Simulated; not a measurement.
System: CH6Si, charge 0, singlet. CH6Si (SMILES C[SiH3]).
B3LYP-D3(BJ)/def2-TZVP minimum from the program:
```
Si
H 1 1.4834
H 1 1.4834 2 108.30
H 1 1.4834 2 108.30 3 -117.24
C 1 1.8761 2 110.62 4 -121.38
H 5 1.0915 1 110.87 2 60.00
H 5 1.0915 6 108.04 1 -121.68
H 5 1.0915 6 108.04 7 -116.65
```

Quantity: enthalpy of formation at 298 K (by atomisation, with harmonic B3LYP-D3(BJ) thermal terms and the atoms' measured values of the G2/97 table; no spin-orbit terms), in kcal/mol. Open shells are spin-unrestricted; no spin-orbit coupling. CBS(X,Y): correlation extrapolated as X^-3, Hartree-Fock from the larger set (Q,5: extrapolated as (X+1)exp(-9√X)). A bracket is a step between two methods taken in the basis named. Functionals run without relativity, which enters their misses. Double hybrids freeze cores in their MP2 part. 'core' is core correlation in cc-pwCVTZ (1s frozen past Ne), 'X2C' scalar relativity in cc-pVTZ-DK, both at CCSD(T). Where a partner has so few electrons that a lower coupled-cluster level is exact, that level stands in.

Measured: -7.0 kcal/mol, -29.3 kJ/mol (G2/97 table in ASE (Curtiss et al.)); atomic spin-orbit terms, which the calculations lack, would raise the computed values.

Q: What does PBE/def2-TZVPD give here, and how do the other levels compare?

A: PBE gives -0.8 kcal/mol, 6.2 kcal/mol above it. Errors of the others: B3LYP/def2-TZVPD 2.8; PBE0/def2-TZVPD 7.0; B2PLYP/def2-TZVPD 8.7; CCSD(T)/CBS(cc-pV(Q+d)Z,cc-pV(5+d)Z) + core + X2C -0.6; CCSD(T)/CBS(cc-pV(Q+d)Z,cc-pV(5+d)Z) + [CCSDT(Q) - CCSD(T)]/cc-pV(T+d)Z + core + X2C -0.6 kcal/mol. Nearer than PBE: B3LYP/def2-TZVPD, CCSD(T)/CBS(cc-pV(Q+d)Z,cc-pV(5+d)Z) + core + X2C, CCSD(T)/CBS(cc-pV(Q+d)Z,cc-pV(5+d)Z) + [CCSDT(Q) - CCSD(T)]/cc-pV(T+d)Z + core + X2C.
